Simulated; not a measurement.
In plane-wave PAW LDA, BaTiO$_{3}$ in the cubic perovskite structure (Pm-3m) relaxes to a = 3.935 Å. Ba has 12 nearest neighbours from 2.78 Å (cuboctahedral); Ti has 6 nearest neighbours from 1.97 Å (octahedral). Against the elements it lies at -3.33 eV/atom, with no fitted shifts.

It is gapped at this level: 1.83 eV (indirect). The valence maximum lies at R and the conduction minimum at Γ.

The bulk modulus is 195 GPa. The relaxed-ion elastic constants in GPa are C11 = 349, C12 = 119, C44 = 132. The elastic constants imply a Debye temperature near 636 K. Perturbation theory gives ε∞ = 6.72. Born charges are Ba +2.78, Ti +7.35, O -3.38 e. The phonon dispersion is unstable, down to 158i cm⁻¹. Without the LO–TO term the highest mode at Γ lies at 480 cm⁻¹.

Measured, for comparison: gap (eV) 3.20 [temperature not stated; as given in Yu-ichiro Matsushita, Kazuma Nakamura, Atsushi Oshiyama, Physical Review B (2011), arXiv:1104.2769] against 1.83 (no spin–orbit coupling); a (Å) 4.001 [high temperature; as given in Yubo Zhang, Jianwei Sun, John P. Perdew et al., Physical review. B. (2017), arXiv:1702.04817] against 3.935; B₀ (GPa) 162 [temperature not stated; as given in Yu-ichiro Matsushita, Kazuma Nakamura, Atsushi Oshiyama, Physical Review B (2011), arXiv:1104.2769] against 195. The calculation is for a static lattice.

This is a known high-temperature phase of the composition, computed here at zero pressure and temperature. The cell was relaxed with LDA under the symmetry of its start. No spin polarisation was allowed. The references are the lowest solids computed at this level, not always the standard phases (solids in place of the gases). Spin–orbit coupling is left out wherever it is not named.

Potentials: the earlier of the program's two PAW sets. The files were generated under PBE; for other functionals the program regenerates the frozen cores, and for LDA and PBEsol the local potential too.
